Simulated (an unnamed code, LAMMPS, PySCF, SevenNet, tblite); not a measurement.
# Cohesive energy of zinc-blende ZnSe: levels of theory against measurement

Reference value: 2.67 eV/atom (measured, zero-point energy (9/8 kB θD) added and atomic spin-orbit splittings removed, spin-orbit-averaged atoms; as tabulated in Albrecht et al. (1997), arXiv:cond-mat/9706128).

### Question
What do Stillinger–Weber CdTeZnSeHgS0.sw, GFN1-xTB, SevenNet-l3i5, LDA, PBE, PBE-D4, PBEsol-D3(BJ), r²SCAN-D4, HSE06, r²SCAN0, r²SCANh, Hartree–Fock give, and how far is each from the reference?

### Answer

```tsv
level (code)	value (eV/atom)	cell (Å³/atom)	error (eV/atom)
Stillinger–Weber CdTeZnSeHgS0.sw (LAMMPS)	2.69	22.77	+0.02
GFN1-xTB (tblite)	2.80	25.26	+0.13
SevenNet-l3i5	2.54	23.64	-0.13
LDA (unnamed code)	3.37	21.57	+0.70
PBE (PySCF)	2.49 ± 0.04	23.84	-0.18
PBE-D4 (unnamed code)	2.89	22.65	+0.22
PBEsol-D3(BJ) (unnamed code)	3.26	21.66	+0.59
r²SCAN-D4 (unnamed code)	2.97	22.47	+0.30
HSE06 (unnamed code)	2.66	23.16	-0.01
r²SCAN0 (unnamed code)	2.82	22.68	+0.15
r²SCANh (unnamed code)	2.83	22.71	+0.16
Hartree–Fock (PySCF)	1.87 ± 0.1	24.80	-0.80
```

Leaving aside Stillinger–Weber CdTeZnSeHgS0.sw (doubt noted below), GFN1-xTB (doubt noted below), SevenNet-l3i5 (doubt noted below): Closest of the ranked levels: HSE06 (-0.01 eV/atom). Once the reference is moved by up to 0.04 eV/atom (a margin picked here for doubts on the reference and the settings) and values within 0.03 eV/atom count as equal, the farthest can be Hartree–Fock (-0.80 eV/atom) or LDA (+0.70 eV/atom). Of the ranked levels only HSE06 lands within 0.1 eV/atom.

Free atoms are spin-polarised, in the lowest state found; at levels without +SOC their spin–orbit coupling is left out.  A ± on a computed value is a rough bar: the spread of its extrapolation, a floor set from checks against published values, or a statistical error. Stillinger–Weber CdTeZnSeHgS0.sw: the potential file covers more elements than this solid holds. GFN1-xTB: the free atoms are run in the same model without spin. GFN1-xTB: the method was fitted mainly to molecules. GFN1-xTB: the run uses a supercell at the zone centre in place of a k mesh. SevenNet-l3i5: free atoms can lie outside what these potentials were trained on. Each level is taken at its own relaxed cell. Cutoffs and k meshes differ between the levels. The unnamed code's density-functional and Hartree–Fock values are scalar-relativistic unless marked +SOC, with PAW data made under PBE.

Empirical potentials (Stillinger–Weber CdTeZnSeHgS0.sw) are fitted to chosen data: where that held the value shown, agreement is built in, and what lay outside the fit can be far off. Machine-learned potentials (SevenNet-l3i5) are trained on DFT data: a solid inside that data is no test of them.

Differences are worked out from the printed values.

The unnamed code is a first-principles code.
